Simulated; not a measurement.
With plane-wave PAW PBE, InSb in the zinc blende structure (F-43m) relaxes to a = 6.635 Å. In has 4 nearest neighbours from 2.87 Å (tetrahedral); Sb has 4 nearest neighbours from 2.87 Å (tetrahedral). Against the elements it lies at -0.13 eV/atom, with no fitted shifts.

Electronic character: no gap, with almost no states at the Fermi level (zero-gap or semimetallic). Gap from PBE with spin–orbit coupling: none (metallic).

The bulk modulus is 36.7 GPa.

Measured, for comparison: gap (eV) 0.26 [E0, Γ; static lattice; as given in arXiv:2302.06325] against 0.00 (0.00 with spin–orbit coupling); a (Å) 6.468 [static lattice; 0 K; as given in Daniel Mejia-Rodriguez, S. B. Trickey, Physical review. B. (2018), arXiv:1807.09216] against 6.635; B₀ (GPa) 46.1 [static lattice; 0 K; as given in Daniel Mejia-Rodriguez, S. B. Trickey, Physical review. B. (2018), arXiv:1807.09216] against 36.7. The calculation is for a static lattice.

Symmetry was held in the PBE relaxation. The references are the lowest solids computed at this level, not always the standard phases. Spin–orbit coupling is left out wherever it is not named.

Potentials: the earlier of the program's two PAW sets.
